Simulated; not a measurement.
# Bulk modulus of rock-salt TiN: levels of theory against measurement

Reference value: 288 GPa (measured, temperature not stated, no zero-point or thermal correction; as tabulated in Krasnenko and Brik (2013), arXiv:1306.3139).

```json
[
 {"level (code)": "LDA", "value (GPa)": "___", "cell (Å³/atom)": "9.08"},
 {"level (code)": "PBE", "value (GPa)": "___", "cell (Å³/atom)": "9.58"},
 {"level (code)": "PBEsol", "value (GPa)": "300", "cell (Å³/atom)": "9.29"},
 {"level (code)": "r²SCAN", "value (GPa)": "295", "cell (Å³/atom)": "9.48"},
 {"level (code)": "HSE06", "value (GPa)": "312", "cell (Å³/atom)": "9.31"},
 {"level (code)": "PBE0", "value (GPa)": "314", "cell (Å³/atom)": "9.30"},
 {"level (code)": "Hartree–Fock", "value (GPa)": "336", "cell (Å³/atom)": "9.48"}
]
```

Q: What belongs in the gaps?

A: 
- LDA, value (GPa): 320
- PBE, value (GPa): 277

Differences against the reference: LDA +11.1 %, PBE -3.8 %, PBEsol +4.2 %, r²SCAN +2.4 %, HSE06 +8.3 %, PBE0 +9.0 %, Hartree–Fock +16.7 %.

The reference's temperature isn't stated, so close values are not ranked against it.

The measured value isn't corrected to a static lattice, so vibrations enter the comparison. A static lattice is as a rule stiffer than a warm one, by over a tenth in soft solids. The crystal itself was run without spin with LDA, PBE, PBEsol, r²SCAN, HSE06, PBE0, Hartree–Fock; a magnetic state was not tried in these runs. HSE06, PBE0, Hartree–Fock: the run has no spin polarisation, so it can have missed a magnetic state. Each level is taken at its own relaxed cell. Cutoffs and k meshes differ between the levels. The program's density-functional and Hartree–Fock values are scalar-relativistic unless marked +SOC, with PAW data made under PBE.

Differences are worked out from the printed values.
